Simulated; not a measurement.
**MgNH (triplet): correlated methods under varied settings at angle Mg2–N1–H3 = 84.9°**

Aim: run MgNH (triplet) at one geometry under a spread of methods and options, and see what each costs and gives.

The runs use an electronic-structure code, Gaussian basis; the settings change from run to run.

23 further runs of the same task are left out: 14 for a known fault of the program, 5 that didn't finish, 4 set aside as unsound or not needed.

**1. What is computed**

The geometry derives from a PBE0/def2-TZVP stationary point (not a proven minimum). One angle is set to the value named; bond lengths are kept.

3 atoms, charge 0, spin multiplicity 3.

Atoms are counted from 1 here; the program's logs count them from 0.

Bond lengths: N1–Mg2 1.882 Å, N1–H3 1.011 Å, Mg2–H3 2.055 Å. Angles: Mg2–N1–H3 84.9°, N1–Mg2–H3 29.3°, N1–H3–Mg2 65.8°.

Coordinates:

```
N    -0.8774    0.0000    0.7676
Mg    0.5111    0.0000   -0.5025
H    -0.1314    0.0000    1.4499
```

**2. CASSCF(4,4)/6-31G**

The input, in.yaml:

```yaml
crystal:
  periodic: [false, false, false]
  atoms:
    - {symbol: N, position_ang: [-0.877374, 0.000000, 0.767573]}
    - {symbol: Mg, position_ang: [0.511070, 0.000000, -0.502474]}
    - {symbol: H, position_ang: [-0.131391, 0.000000, 1.449944]}
basis:
  gaussian: {orbitals: 6-31G}
magnetization: {spin_polarized: false, initial_magnetization: 2}
correlation: {active_space: {window: {electrons: 4, orbitals: 4}, states: [{multiplicity: 3, weights: [1, 1, 0.5, 0.5]}]}}
accuracy: high
scf: {lower_state_search: off}
```

Command:

```
dft run in.yaml --threads 1 --pin off --events-out ev --progress --plain --max-ram 2393MiB
```

Log:

```text
Functional definition: HF
  name "HF"
  cite "Fock, Z. Phys. 61, 126 (1930) doi:10.1007/BF01340294"
  parent pbe
  exchange = exact_x
  correlation = 0
these checks for a lower state are left out or cut short: stability, starts, cluster_reference, orbital_swaps, neighbouring_geometries, increment
550 factors; integrals over basis functions are off by at most 3.0e-9 eV
mean field evaluation 1: about -6924.3040 eV, gradient 1.9e1 eV
mean field evaluation 2: about -6924.3190 eV, gradient 1.9e1 eV
mean field evaluation 4: about -6925.6555 eV, gradient 3.8e0 eV
mean field evaluation 8: about -6925.7817 eV, gradient 1.5e-1 eV
mean field -6925.78205524 eV, -254.5177960662 hartree, gradient 4.0e-8 eV, S^2 2.000000; 0 other end points of the search recorded, 0 dependent functions left out
reference -6925.78205524 eV, -254.5177960662 hartree; 11, 9 occupied and 13, 15 virtual orbitals, 550 factors
state -6925.76603247 eV, -254.5172072404 hartree
state -6925.06810929 eV, -254.4915590365 hartree
state -6922.53795195 eV, -254.3985774693 hartree
state -6921.57206502 eV, -254.3630817795 hartree
Total energy: -6924.29638341 eV, -254.4631986338 hartree
Checks for a lower state left out: stability, starts, cluster_reference, orbital_swaps, neighbouring_geometries, increment
```

Wall time 0.3 s (1 thread of Intel Xeon at 2.60GHz, shared host).

From the report: 36 determinants; active occupations (of the averaged states) 1.50, 1.49, 0.68, 0.33.

**3. HF/6-31G**

in.yaml: that of step 2 with these lines changed.

```diff
@@ -9,4 +9,3 @@
 magnetization: {spin_polarized: false, initial_magnetization: 2}
-correlation: {active_space: {window: {electrons: 4, orbitals: 4}, states: [{multiplicity: 3, weights: [1, 1, 0.5, 0.5]}]}}
-accuracy: high
-scf: {lower_state_search: off}
+hamiltonian: {xc: hf}
+output: {orbitals: {seedname: orbitals}}
```

Launched as before.

Log:

```text
Functional definition: HF
  name "HF"
  cite "Fock, Z. Phys. 61, 126 (1930) doi:10.1007/BF01340294"
  parent pbe
  exchange = exact_x
  correlation = 0
297 factors; integrals over basis functions are off by at most 2.5e-4 eV
mean field evaluation 1: about -6924.3040 eV, gradient 1.9e1 eV
mean field evaluation 2: about -6924.3188 eV, gradient 1.9e1 eV
mean field evaluation 4: about -6925.6553 eV, gradient 3.8e0 eV
mean field evaluation 8: about -6925.7815 eV, gradient 1.5e-1 eV
mean field evaluation 16: about -6925.4966 eV, gradient 9.0e-1 eV
mean field evaluation 32: about -6922.5420 eV, gradient 6.1e0 eV
mean field -6925.78184883 eV, -254.5177884809 hartree, gradient 2.5e-5 eV, S^2 2.000000; 3 other end points of the search recorded, 0 dependent functions left out
reference -6925.78184883 eV, -254.5177884809 hartree; 11, 9 occupied and 13, 15 virtual orbitals, 297 factors
Total energy: -6925.78184883 eV, -254.5177884809 hartree
```

It took 0.21 s on 1 thread of Intel Xeon at 2.60GHz, shared host.

**4. MRCISD+Q(6,5)/6-31G**

in.yaml: that of step 3 with these lines changed.

```diff
@@ -9,3 +9,3 @@
 magnetization: {spin_polarized: false, initial_magnetization: 2}
-hamiltonian: {xc: hf}
-output: {orbitals: {seedname: orbitals}}
+correlation: {method: fic_mrcisd_q, electrons: valence, active_space: {window: {electrons: 6, orbitals: 5}}}
+scf: {lower_state_search: light}
```

Launched as before.

Log, cut to the lines that bear on the results:

```text
Functional definition: HF
  name "HF"
  cite "Fock, Z. Phys. 61, 126 (1930) doi:10.1007/BF01340294"
  parent pbe
[...]
297 factors; integrals over basis functions are off by at most 2.5e-4 eV
[...]
mean field -6925.78184883 eV, -254.5177884809 hartree, gradient 3.6e-6 eV, S^2 2.000000; 7 other end points of the search recorded, 0 dependent functions left out
reference -6925.78184883 eV, -254.5177884809 hartree; 11, 9 occupied and 13, 15 virtual orbitals, 297 factors
state -6926.37073162 eV, -254.5394295242 hartree
contracted CI cycle   1: correlation 0.00000000 eV, 0.0000000000 hartree, residual 1.29e1 eV
contracted CI cycle   2: correlation -2.22952500 eV, -0.0819335326 hartree, residual 3.00e0 eV
contracted CI cycle   3: correlation -2.38684005 eV, -0.0877147540 hartree, residual 9.52e-1 eV
contracted CI cycle   4: correlation -2.40620194 eV, -0.0884262902 hartree, residual 3.59e-1 eV
contracted CI cycle   5: correlation -2.40882798 eV, -0.0885227953 hartree, residual 1.27e-1 eV
contracted CI cycle   6: correlation -2.40916002 eV, -0.0885349978 hartree, residual 5.06e-2 eV
contracted CI cycle   7: correlation -2.40921632 eV, -0.0885370669 hartree, residual 2.08e-2 eV
contracted CI cycle   8: correlation -2.40922558 eV, -0.0885374071 hartree, residual 8.03e-3 eV
contracted CI cycle   9: correlation -2.40922694 eV, -0.0885374569 hartree, residual 3.26e-3 eV
contracted CI cycle  10: correlation -2.40922716 eV, -0.0885374651 hartree, residual 1.28e-3 eV
state -6926.37073162 eV, -254.5394295242 hartree; corrected -6928.90327059 eV, -254.6324986149 hartree
Total energy: -6928.90327059 eV, -254.6324986149 hartree
```

It took 1 s on 1 thread of Intel Xeon at 2.60GHz, shared host.

From the report: 48 determinants; active occupations 2.00, 1.98, 1.00, 1.00, 0.02.

**5. CCSDT(Q)/6-31G**

in.yaml: that of step 4 with these lines changed.

```diff
@@ -9,3 +9,4 @@
 magnetization: {spin_polarized: false, initial_magnetization: 2}
-correlation: {method: fic_mrcisd_q, electrons: valence, active_space: {window: {electrons: 6, orbitals: 5}}}
+hamiltonian: {xc: {name: PBE}}
+correlation: {method: ccsdt_q, electrons: outside_noble_gas}
 scf: {lower_state_search: light}
```

The command is unchanged.

Log, cut to the lines that bear on the results:

```text
Functional definition: PBE
  name "PBE"
  cite "Perdew, Burke & Ernzerhof, Phys. Rev. Lett. 77, 3865 (1996) doi:10.1103/PhysRevLett.77.3865"
  parent pbe
[...]
520 factors; integrals over basis functions are off by at most 1.1e-7 eV
[...]
mean field -6941.35175654 eV, -255.0899720355 hartree, gradient 1.9e-6 eV, S^2 2.000000; 5 other end points of the search recorded, 0 dependent functions left out
[...]
6 core orbitals not correlated: weight in the atoms' cores, before any rotation towards them, 1.000 or more for the frozen orbitals, at most 0.000 for the correlated occupied ones
reference -6925.30404286 eV, -254.5002294353 hartree; 5, 3 occupied and 13, 15 virtual orbitals, 520 factors
second order -2.98150882 eV of doubles, -0.30632506 eV of singles
cycle   1  -3.20466242 eV  change    7.6e-2 eV  update   8.9e-2
[...]
cycle  20  -3.52428647 eV  change   -4.4e-8 eV  update   5.9e-7
perturbative correction -0.01183106 eV, -0.0004347834 hartree
Total energy: -6928.84016038 eV, -254.6301793575 hartree
```

It took 3.5 s on 1 thread of Intel Xeon at 2.60GHz, shared host.

From the report: correlation -3.5361 eV; T1 0.027; largest double amplitude 0.06. The orbitals are Kohn-Sham ones, so correlation energy and T1 don't compare with those on Hartree-Fock orbitals.

**6. CASSCF(6,7)/6-31G**

in.yaml: that of step 5 with these lines changed.

```diff
@@ -9,4 +9,3 @@
 magnetization: {spin_polarized: false, initial_magnetization: 2}
-hamiltonian: {xc: {name: PBE}}
-correlation: {method: ccsdt_q, electrons: outside_noble_gas}
-scf: {lower_state_search: light}
+correlation: {active_space: {window: {electrons: 6, orbitals: 7}}}
+output: {forces: true}
```

Same command.

Log, cut to the lines that bear on the results:

```text
Functional definition: HF
  name "HF"
  cite "Fock, Z. Phys. 61, 126 (1930) doi:10.1007/BF01340294"
  parent pbe
[...]
297 factors; integrals over basis functions are off by at most 2.5e-4 eV
[...]
mean field -6925.78184883 eV, -254.5177884809 hartree, gradient 3.6e-6 eV, S^2 2.000000; 7 other end points of the search recorded, 0 dependent functions left out
reference -6925.78184883 eV, -254.5177884809 hartree; 11, 9 occupied and 13, 15 virtual orbitals, 297 factors
state -6927.43852304 eV, -254.5786701351 hartree
[...]
Total energy: -6927.43852304 eV, -254.5786701351 hartree
Atom 0 at    -0.877374     0.000000     0.767573 Å, force    -2.724964    -0.000000     0.131838 eV/Å
Atom 1 at     0.511070     0.000000    -0.502474 Å, force     1.924955     0.000000    -2.802554 eV/Å
Atom 2 at    -0.131391     0.000000     1.449944 Å, force     0.800009     0.000000     2.670715 eV/Å
Dipole moment:     0.564006     0.000000    -0.224207 e Å
```

Wall time 3.7 s (1 thread of Intel Xeon at 2.60GHz, shared host).

From the report: 1,225 determinants; active occupations 1.97, 1.97, 1.00, 0.99, 0.03, 0.02, 0.01.

**7. CASSCF(4,3)/STO-3G**

in.yaml: that of step 6 with these lines changed.

```diff
@@ -7,5 +7,5 @@
 basis:
-  gaussian: {orbitals: 6-31G}
+  gaussian: {orbitals: STO-3G, fitting: {mean_field: def2-universal-jkfit}}
 magnetization: {spin_polarized: false, initial_magnetization: 2}
-correlation: {active_space: {window: {electrons: 6, orbitals: 7}}}
-output: {forces: true}
+correlation: {active_space: {window: {electrons: 4, orbitals: 3}}}
+accuracy: high
```

Launched as before.

Log:

```text
Functional definition: HF
  name "HF"
  cite "Fock, Z. Phys. 61, 126 (1930) doi:10.1007/BF01340294"
  parent pbe
  exchange = exact_x
  correlation = 0
207 factors; integrals over basis functions are off by at most 6.5e-3 eV
mean field evaluation 1: about -6837.4474 eV, gradient 1.4e1 eV
mean field evaluation 2: about -6838.2589 eV, gradient 3.9e0 eV
mean field evaluation 4: about -6838.5716 eV, gradient 6.2e-1 eV
mean field evaluation 8: about -6838.5807 eV, gradient 2.7e-8 eV
mean field evaluation 16: about -6838.5791 eV, gradient 2.0e-1 eV
mean field -6838.58066434 eV, -251.3132040580 hartree, gradient 2.7e-8 eV, S^2 2.000000; 2 other end points of the search recorded, 0 dependent functions left out
reference -6838.58066434 eV, -251.3132040580 hartree; 11, 9 occupied and 4, 6 virtual orbitals, 207 factors
state -6838.58066434 eV, -251.3132040580 hartree
Total energy: -6838.58066434 eV, -251.3132040580 hartree
```

Run time: 0.12 s. Hardware: 1 thread of Intel Xeon at 2.60GHz, shared host.

From the report: 9 determinants; active occupations 2.00, 1.00, 1.00. With so small a space the active step adds no correlation: the energy is the mean field's.

**8. NEVPT4(SD)(8,7)/6-31G**

The input, in.yaml:

```yaml
crystal:
  periodic: [false, false, false]
  atoms:
    - {symbol: N, position_ang: [-0.877374, 0.000000, 0.767573]}
    - {symbol: Mg, position_ang: [0.511070, 0.000000, -0.502474]}
    - {symbol: H, position_ang: [-0.131391, 0.000000, 1.449944]}
basis:
  gaussian: {orbitals: 6-31G, fitting: {mean_field: def2-universal-jkfit}}
magnetization: {spin_polarized: false, initial_magnetization: 2}
correlation: {method: fic_nevpt4_sd, electrons: outside_noble_gas, active_space: {window: {electrons: 8, orbitals: 7}}}
```

The command is unchanged.

Log:

```text
Functional definition: HF
  name "HF"
  cite "Fock, Z. Phys. 61, 126 (1930) doi:10.1007/BF01340294"
  parent pbe
  exchange = exact_x
  correlation = 0
207 factors; integrals over basis functions are off by at most 2.5e-2 eV
mean field evaluation 1: about -6924.3243 eV, gradient 1.9e1 eV
mean field evaluation 2: about -6924.6112 eV, gradient 1.5e1 eV
mean field evaluation 4: about -6925.7544 eV, gradient 1.2e0 eV
mean field evaluation 8: about -6925.7814 eV, gradient 1.0e-6 eV
mean field evaluation 16: about -6923.7757 eV, gradient 1.7e1 eV
mean field evaluation 32: about -6925.1231 eV, gradient 2.8e-1 eV
mean field -6925.78139309 eV, -254.5177717330 hartree, gradient 1.0e-6 eV, S^2 2.000000; 7 other end points of the search recorded, 0 dependent functions left out
reference -6925.78139309 eV, -254.5177717330 hartree; 11, 9 occupied and 13, 15 virtual orbitals, 207 factors
state -6927.09425967 eV, -254.5660186897 hartree
state -6927.09425967 eV, -254.5660186897 hartree; corrected -6928.80774024 eV, -254.6289879393 hartree
Total energy: -6928.80774024 eV, -254.6289879393 hartree
```

It took 3.6 s on 1 thread of Intel Xeon at 2.60GHz, shared host.

From the report: 600 determinants; active occupations 2.00, 1.98, 1.97, 1.00, 1.00, 0.03, 0.02.

**9. BCCD(T) on UHF/aug-cc-pVDZ**

The input, in.yaml:

```yaml
crystal:
  periodic: [false, false, false]
  atoms:
    - {symbol: N, position_ang: [-0.877374, 0.000000, 0.767573]}
    - {symbol: Mg, position_ang: [0.511070, 0.000000, -0.502474]}
    - {symbol: H, position_ang: [-0.131391, 0.000000, 1.449944]}
basis:
  gaussian: {orbitals: aug-cc-pVDZ}
magnetization: {spin_polarized: true, initial_magnetization: 2}
correlation: {method: bccd_t, electrons: outside_noble_gas}
accuracy: high
scf: {lower_state_search: light}
```

The command is unchanged.

Log, cut to the lines that bear on the results:

```text
Functional definition: HF
  name "HF"
  cite "Fock, Z. Phys. 61, 126 (1930) doi:10.1007/BF01340294"
  parent pbe
[...]
1138 factors; integrals over basis functions are off by at most 3.2e-9 eV
[...]
mean field -6927.49016680 eV, -254.5805680083 hartree, gradient 2.1e-8 eV, S^2 2.015817; 9 other end points of the search recorded, 0 dependent functions left out
determinant -6927.49016680 eV, -254.5805680083 hartree, with singles and doubles -6932.39772639 eV, -254.7609174970 hartree
determinant -6926.72868186 eV, -254.5525839531 hartree, with singles and doubles -6931.64884672 eV, -254.7333966767 hartree
determinant -6924.38669674 eV, -254.4665175872 hartree, with singles and doubles -6929.45928085 eV, -254.6529316149 hartree
determinant -6924.36430261 eV, -254.4656946182 hartree, with singles and doubles -6929.42458197 eV, -254.6516564547 hartree
6 core orbitals not correlated: weight in the atoms' cores, before any rotation towards them, 1.000 or more for the frozen orbitals, at most 0.000 for the correlated occupied ones
reference -6927.49016680 eV, -254.5805680083 hartree; 5, 3 occupied and 48, 50 virtual orbitals, 1138 factors
second order -4.44065975 eV of doubles, -0.00000000 eV of singles
cycle   1  -4.89400057 eV  change   -1.5e-1 eV  update   2.3e-2
[...]
cycle  27  -4.90914171 eV  change  -1.6e-10 eV  update  7.0e-10
perturbative correction -0.17683772 eV, -0.0064986663 hartree
Total energy: -6932.57614623 eV, -254.7674743049 hartree
```

Run time: 8.5 s. Hardware: 1 thread of Intel Xeon at 2.60GHz, shared host; peak memory 0.36 GiB.

From the report: ⟨S²⟩ of the determinant 2.016 (pure triplet: 2.00); correlation -5.0860 eV; largest double amplitude 0.03.

**10. MRCISD+Q(2,4)/6-31G**

The input, in.yaml:

```yaml
crystal:
  periodic: [false, false, false]
  atoms:
    - {symbol: N, position_ang: [-0.877374, 0.000000, 0.767573]}
    - {symbol: Mg, position_ang: [0.511070, 0.000000, -0.502474]}
    - {symbol: H, position_ang: [-0.131391, 0.000000, 1.449944]}
basis:
  gaussian: {orbitals: 6-31G}
magnetization: {spin_polarized: false, initial_magnetization: 2}
correlation: {method: fic_mrcisd_q, electrons: all, active_space: {window: {electrons: 2, orbitals: 4}}}
```

Launched as before.

Log, cut to the lines that bear on the results:

```text
Functional definition: HF
  name "HF"
  cite "Fock, Z. Phys. 61, 126 (1930) doi:10.1007/BF01340294"
  parent pbe
[...]
297 factors; integrals over basis functions are off by at most 2.5e-4 eV
[...]
mean field -6925.78184883 eV, -254.5177884809 hartree, gradient 3.6e-6 eV, S^2 2.000000; 7 other end points of the search recorded, 0 dependent functions left out
reference -6925.78184883 eV, -254.5177884809 hartree; 11, 9 occupied and 13, 15 virtual orbitals, 297 factors
state -6925.80722282 eV, -254.5187209579 hartree
contracted CI cycle   1: correlation 0.00000000 eV, 0.0000000000 hartree, residual 1.50e1 eV
contracted CI cycle   2: correlation -2.66764462 eV, -0.0980341314 hartree, residual 3.39e0 eV
contracted CI cycle   3: correlation -2.90379764 eV, -0.1067125951 hartree, residual 1.24e0 eV
contracted CI cycle   4: correlation -2.94339667 eV, -0.1081678327 hartree, residual 5.69e-1 eV
contracted CI cycle   5: correlation -2.95417605 eV, -0.1085639676 hartree, residual 3.34e-1 eV
contracted CI cycle   6: correlation -2.95739916 eV, -0.1086824147 hartree, residual 1.57e-1 eV
contracted CI cycle   7: correlation -2.95803659 eV, -0.1087058398 hartree, residual 6.15e-2 eV
contracted CI cycle   8: correlation -2.95811591 eV, -0.1087087547 hartree, residual 2.32e-2 eV
contracted CI cycle   9: correlation -2.95813077 eV, -0.1087093009 hartree, residual 1.09e-2 eV
contracted CI cycle  10: correlation -2.95813360 eV, -0.1087094046 hartree, residual 4.76e-3 eV
contracted CI cycle  11: correlation -2.95813411 eV, -0.1087094233 hartree, residual 1.93e-3 eV
state -6925.80722282 eV, -254.5187209579 hartree; corrected -6928.96454266 eV, -254.6347503220 hartree
Total energy: -6928.96454266 eV, -254.6347503220 hartree
```

It took 1.3 s on 1 thread of Intel Xeon at 2.60GHz, shared host.

From the report: 8 determinants; active occupations 1.00, 1.00, 0.00, 0.00.

**11. All runs side by side**

Where basis and cores are those of an earlier FCI/6-31G run (-6928.9187 eV), and the state is the same kind, the miss against it is given.

```
                                     level         correlated  functions  energy (eV)  from FCI (meV)    time
CASSCF(4,4)/6-31G (mean of several states)                            24   -6924.2964                   0.3 s
                                  HF/6-31G                            24   -6925.7818          3136.8  0.21 s
                       MRCISD+Q(6,5)/6-31G            valence         24   -6928.9033                     1 s
          CCSDT(Q)/6-31G (on PBE orbitals)  outside noble gas         24   -6928.8402            78.5   3.5 s
                         CASSCF(6,7)/6-31G                            24   -6927.4385          1480.1   3.7 s
                        CASSCF(4,3)/STO-3G                            15   -6838.5807                  0.12 s
                     NEVPT4(SD)(8,7)/6-31G  outside noble gas         24   -6928.8077           110.9   3.6 s
                BCCD(T) on UHF/aug-cc-pVDZ  outside noble gas         59   -6932.5761                   8.5 s
                       MRCISD+Q(2,4)/6-31G                all         24   -6928.9645                   1.3 s
```

**12. What came out**

| quantity | value |
| --- | --- |
| runs | 9 |
| quickest | CASSCF(4,3)/STO-3G, 0.12 s |
| slowest | BCCD(T) on UHF/aug-cc-pVDZ, 8.5 s |

**Reading.** Total energies in different bases, with other cores or another treatment of relativity can't be set against each other. BCCD(T) on UHF/aug-cc-pVDZ took 71 times as long as CASSCF(4,3)/STO-3G; the jobs differ in more than the method. Among the correlated runs with a miss given, it spans +78 to +111 meV. Hartree-Fock, CASSCF and CASCI lack dynamic correlation by design. Cores frozen from Kohn-Sham orbitals shift the total energy.
